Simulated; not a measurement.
YN (rock salt, Fm-3m), plane-wave PAW r²SCAN, all energies at zero smearing, with the estimated change up to a 700 eV cutoff added, with one set of potentials and settings (totals compare only within such a set). Cell of 2 atoms (1 Y, 1 N): -4248.501 eV.

```json
[
 {"element": "Y", "reference phase": "P6_3/mmc, 2 atoms in the cell", "E (eV/atom)": "-3859.7274"},
 {"element": "N", "reference phase": "Pa-3, 8 atoms in the cell", "E (eV/atom)": "-384.8341"}
]
```

Formation energy per atom, worked out: (-4248.501 − 1×(-3859.7274) − 1×(-384.8341))/2 = -1.970 eV/atom (-190 kJ per mol of atoms), at 0 K, without zero-point energy or fitted corrections.

Measured, for comparison: ΔH_f (eV/atom) -1.55 [room temperature; 298 K; as given in Rico Friedrich, Stefano Curtarolo, The Journal of Chemical Physics (2024), arXiv:2310.18187] against -1.97. The calculation is for a static lattice.

Symmetry was held in the r²SCAN relaxation. The run is not spin-polarised. The references are the lowest solids computed at this level, not always the standard phases (solids in place of the gases).

Potentials: the earlier of the program's two PAW sets. The files were generated under PBE; for other functionals the program regenerates the frozen cores, and for LDA and PBEsol the local potential too.
